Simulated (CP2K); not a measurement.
# B3LYP/def2-TZVPP run of H2CO (formaldehyde)

Aim: the energy change on altering one bond length of H2CO (formaldehyde) at B3LYP/def2-TZVPP, from 2 runs. 

The results are computed with CP2K 2026.2.

1 further run of the same task is left out (set aside as unsound or not needed).

**Measured values to compare with.**

NIST CCCBDB quotes, for the gas: dipole moment 2.33 D.

How close the calculation comes is told below.

## (1) Starting point

H2CO has 4 atoms, charge 0, and is taken as a singlet. SMILES: `C=O`. The shape is that of a PBE0-D4/def2-TZVP optimisation.

Bond lengths: C1–O2 1.195 Å, C1–H3 1.109 Å, C1–H4 1.109 Å. Angles: O2–C1–H3 122.0°, O2–C1–H4 122.0°, H3–C1–H4 116.0°.

## (2) A single-point energy at B3LYP/def2-TZVPP

File molecule.xyz:

```xyz
4

C     -0.002800    -0.002200    -0.003300
O      0.692000     0.544400     0.801300
H     -0.544800     0.559700    -0.790500
H     -0.144300    -1.101900    -0.007500
```

File qs.inp:

```
&GLOBAL
  PROJECT qs
  RUN_TYPE ENERGY
  PRINT_LEVEL MEDIUM
&END GLOBAL
&FORCE_EVAL
  METHOD Quickstep
  &DFT
    BASIS_SET_FILE_NAME ./def2_tzvpp.basis
    POTENTIAL_FILE_NAME POTENTIAL
    CHARGE 0
    MULTIPLICITY 1
    ! Quickstep
    &QS
      METHOD GAPW
      EPS_DEFAULT 1.0E-10
    &END QS
    ! real-space grids
    &MGRID
      CUTOFF 280
      REL_CUTOFF 50
      NGRIDS 4
    &END MGRID
    ! isolated system
    &POISSON
      PERIODIC NONE
      POISSON_SOLVER MULTIPOLE
    &END POISSON
    &SCF
      SCF_GUESS ATOMIC
      EPS_SCF 1.0E-07
      MAX_SCF 80
      ADDED_MOS 5
      &DIAGONALIZATION
        ALGORITHM STANDARD
      &END DIAGONALIZATION
      &MIXING
        METHOD DIRECT_P_MIXING
        ALPHA 0.4
      &END MIXING
    &END SCF
    &XC
      &XC_FUNCTIONAL
        &HYB_GGA_XC_B3LYP
        &END HYB_GGA_XC_B3LYP
      &END XC_FUNCTIONAL
      ! exact exchange
      &HF
        FRACTION 0.2
        &SCREENING
          EPS_SCHWARZ 1.0E-10
          SCREEN_ON_INITIAL_P F
        &END SCREENING
        &INTERACTION_POTENTIAL
          POTENTIAL_TYPE COULOMB
        &END INTERACTION_POTENTIAL
        &MEMORY
          MAX_MEMORY 1050
        &END MEMORY
      &END HF
    &END XC
    &PRINT
      &MOMENTS
        PERIODIC F
        REFERENCE COM
        MAX_MOMENT 1
      &END MOMENTS
      &MO ON
        ENERGIES T
        OCCUPATION_NUMBERS T
        NDIGITS 6
        &EACH
          QS_SCF 0
        &END EACH
        ADD_LAST NUMERIC
      &END MO
      &LOWDIN ON
      &END LOWDIN
      &HIRSHFELD OFF
      &END HIRSHFELD
    &END PRINT
  &END DFT
  ! atoms, cell and kinds
  &SUBSYS
    &CELL
      ABC [angstrom] 8.2 8.7 8.6
      PERIODIC NONE
    &END CELL
    &TOPOLOGY
      COORD_FILE_NAME molecule.xyz
      COORD_FILE_FORMAT XYZ
      &CENTER_COORDINATES
      &END CENTER_COORDINATES
    &END TOPOLOGY
    &KIND C
      BASIS_SET def2-TZVPP
      POTENTIAL ALL
      LEBEDEV_GRID 194
      RADIAL_GRID 100
    &END KIND
    &KIND O
      BASIS_SET def2-TZVPP
      POTENTIAL ALL
      LEBEDEV_GRID 194
      RADIAL_GRID 100
    &END KIND
    &KIND H
      BASIS_SET def2-TZVPP
      POTENTIAL ALL
      LEBEDEV_GRID 194
      RADIAL_GRID 100
    &END KIND
  &END SUBSYS
&END FORCE_EVAL
```

Run with:

```
$ OMP_NUM_THREADS=1 cp2k.psmp -i qs.inp -o qs.out
```

Log:

```text
CP2K| version string:                                       CP2K version 2026.2
[...]
 GLOBAL| Method name                                                        CP2K
[...]
 GLOBAL| Run type                                                         ENERGY
[...]
 DFT| Spin restricted Kohn-Sham (RKS) calculation                            RKS
 DFT| Multiplicity                                                             1
[...]
 DFT| Charge                                                                   0
[...]
 FUNCTIONAL| HYB_GGA_XC_B3LYP:
[...]
 QS| Method:                                                                GAPW
[...]
 QS| Density cutoff [a.u.]:                                                140.0
[...]
 QS| Relative density cutoff [a.u.]:                                        25.0
[...]
                             - Atoms:                                          4
[...]
                             - Spherical basis functions:                     90
[...]
 Number of electrons:                                                         16
[...]
     1 P_Mix/Diag. 0.40E+00    4.9     0.32305241      -114.7639885297 -1.15E+02
[...]
    14 DIIS/Diag.  0.21E-07    1.2     8.3884E-09      -114.5549270876 -3.41E-13
  *** SCF run converged in    14 steps ***
[...]
  Overlap energy of the core charge distribution:               0.00000381519747
  Self energy of the core charge distribution:               -104.84381476465852
  Core Hamiltonian energy:                                    -12.71289442290936
  Hartree energy:                                              30.92859452833057
  Exchange-correlation energy:                                 -4.45289089541912
  Hartree-Fock Exchange energy:                                -2.81359850596559
[...]
                     Mulliken Population Analysis
 #  Atom  Element  Kind  Atomic population                           Net charge
       1     C        1          5.919122                              0.080878
       2     O        2          8.238840                             -0.238840
       3     H        3          0.921171                              0.078829
       4     H        3          0.920866                              0.079134
 # Total charge                             16.000000                 -0.000000
[...]
  Dipole moment [Debye]
    X= -0.1346247E+01 Y= -0.1058981E+01 Z= -0.1555466E+01  Total=      2.3137188
 ENERGY| Total FORCE_EVAL ( QS ) energy [hartree]           -114.554927087629622
[...]
```

Wall time 21 s (1 thread of Arm Neoverse V1, shared host); peak memory 0.48 GiB.

## (3) The distorted shape

File job.inp:

```
&GLOBAL
 PROJECT_NAME job
 RUN_TYPE ENERGY
 PRINT_LEVEL MEDIUM
&END GLOBAL
&FORCE_EVAL
 METHOD Quickstep
 &DFT
  BASIS_SET_FILE_NAME ./def2_tzvpp.basis
  POTENTIAL_FILE_NAME POTENTIAL
  CHARGE 0
  MULTIPLICITY 1
  ! Quickstep
  &QS
   METHOD GAPW
   EPS_DEFAULT 1.0E-10
  &END QS
  ! plane-wave cutoff in Ry
  &MGRID
   CUTOFF 280
   REL_CUTOFF 50
   NGRIDS 4
  &END MGRID
  ! no periodic images
  &POISSON
   PERIODIC NONE
   POISSON_SOLVER MULTIPOLE
  &END POISSON
  &SCF
   SCF_GUESS ATOMIC
   EPS_SCF 1.0E-07
   MAX_SCF 80
   ADDED_MOS 3
   &DIAGONALIZATION
    ALGORITHM STANDARD
   &END DIAGONALIZATION
   &MIXING
    METHOD DIRECT_P_MIXING
    ALPHA 0.4
   &END MIXING
  &END SCF
  &XC
   &XC_FUNCTIONAL
    &HYB_GGA_XC_B3LYP
    &END HYB_GGA_XC_B3LYP
   &END XC_FUNCTIONAL
   &HF
    FRACTION 0.2
    &SCREENING
     EPS_SCHWARZ 1.0E-10
     SCREEN_ON_INITIAL_P F
    &END SCREENING
    &INTERACTION_POTENTIAL
     POTENTIAL_TYPE COULOMB
    &END INTERACTION_POTENTIAL
    &MEMORY
     MAX_MEMORY 1050
    &END MEMORY
   &END HF
  &END XC
  ! extra output
  &PRINT
   &MOMENTS
    PERIODIC F
    REFERENCE COM
    MAX_MOMENT 1
   &END MOMENTS
   &MO ON
    ENERGIES T
    OCCUPATION_NUMBERS T
    NDIGITS 6
    &EACH
     QS_SCF 0
    &END EACH
    ADD_LAST NUMERIC
   &END MO
   &LOWDIN ON
   &END LOWDIN
   &HIRSHFELD OFF
   &END HIRSHFELD
  &END PRINT
 &END DFT
 &SUBSYS
  &CELL
   ABC [angstrom] 8.4 8.8 8.8
   PERIODIC NONE
  &END CELL
  &COORD
   C      0.159805    -0.170776     0.232868
   O      0.854605     0.375824     1.037468
   H     -0.544800     0.559700    -0.790500
   H      0.018305    -1.270476     0.228668
  &END COORD
  &TOPOLOGY
   &CENTER_COORDINATES
   &END CENTER_COORDINATES
  &END TOPOLOGY
  &KIND C
   BASIS_SET def2-TZVPP
   POTENTIAL ALL
   LEBEDEV_GRID 194
   RADIAL_GRID 100
  &END KIND
  &KIND O
   BASIS_SET def2-TZVPP
   POTENTIAL ALL
   LEBEDEV_GRID 194
   RADIAL_GRID 100
  &END KIND
  &KIND H
   BASIS_SET def2-TZVPP
   POTENTIAL ALL
   LEBEDEV_GRID 194
   RADIAL_GRID 100
  &END KIND
 &END SUBSYS
&END FORCE_EVAL
```

Run with:

```
$ OMP_NUM_THREADS=1 cp2k.psmp -i job.inp -o job.out
```

Log:

```text
CP2K| version string:                                       CP2K version 2026.2
[...]
 GLOBAL| Method name                                                        CP2K
[...]
 GLOBAL| Run type                                                         ENERGY
[...]
 DFT| Spin restricted Kohn-Sham (RKS) calculation                            RKS
 DFT| Multiplicity                                                             1
[...]
 DFT| Charge                                                                   0
[...]
 FUNCTIONAL| HYB_GGA_XC_B3LYP:
[...]
 QS| Method:                                                                GAPW
[...]
 QS| Density cutoff [a.u.]:                                                140.0
[...]
 QS| Relative density cutoff [a.u.]:                                        25.0
[...]
                             - Atoms:                                          4
[...]
                             - Spherical basis functions:                     90
[...]
 Number of electrons:                                                         16
[...]
     1 P_Mix/Diag. 0.40E+00    4.9     0.27018093      -114.6607263543 -1.15E+02
[...]
    15 DIIS/Diag.  0.31E-07    1.2     6.6409E-09      -114.5221984890 -2.98E-13
  *** SCF run converged in    15 steps ***
[...]
  Overlap energy of the core charge distribution:               0.00000327571448
  Self energy of the core charge distribution:               -104.84381476465852
  Core Hamiltonian energy:                                    -12.96707874067190
  Hartree energy:                                              31.14904925133223
  Exchange-correlation energy:                                 -4.38067335367055
  Hartree-Fock Exchange energy:                                -2.79097883599063
[...]
                     Mulliken Population Analysis
 #  Atom  Element  Kind  Atomic population                           Net charge
       1     C        1          5.903284                              0.096716
       2     O        2          8.208921                             -0.208921
       3     H        3          0.999072                              0.000928
       4     H        3          0.888723                              0.111277
 # Total charge                             16.000000                 -0.000000
[...]
  Dipole moment [Debye]
    X= -0.1028729E+01 Y= -0.1335525E+01 Z= -0.1104256E+01  Total=      2.0152646
 ENERGY| Total FORCE_EVAL ( QS ) energy [hartree]           -114.522198488988280
[...]
```

It took 22 s on 1 thread of Arm Neoverse V1, shared host; peak memory 0.48 GiB.

## (4) Summary of results

At B3LYP/def2-TZVPP:

```
                                                         quantity          value
                                        first shape: total energy  -114.55493 Eh
                                       first shape: dipole moment         2.31 D
                                         first shape: HOMO energy       -7.60 eV
                                         first shape: LUMO energy       -1.56 eV
                                       first shape: HOMO–LUMO gap        6.03 eV
                                    distorted shape: total energy  -114.52220 Eh
                                   distorted shape: dipole moment         2.02 D
                                     distorted shape: HOMO energy       -7.63 eV
                                     distorted shape: LUMO energy       -1.67 eV
                                   distorted shape: HOMO–LUMO gap        5.96 eV
energy change with the C1–H3 bond stretched from 1.109 to 1.441 Å       0.891 eV
```

**Reading.** With the C1–H3 bond stretched from 1.109 to 1.441 Å the energy rises by 0.89 eV (20.5 kcal/mol). The first shape isn't relaxed at this level, so the change isn't measured from a minimum. The measured dipole moment is 2.33 D (NIST CCCBDB); the computed value is 0.02 D (0.7 %) too low.
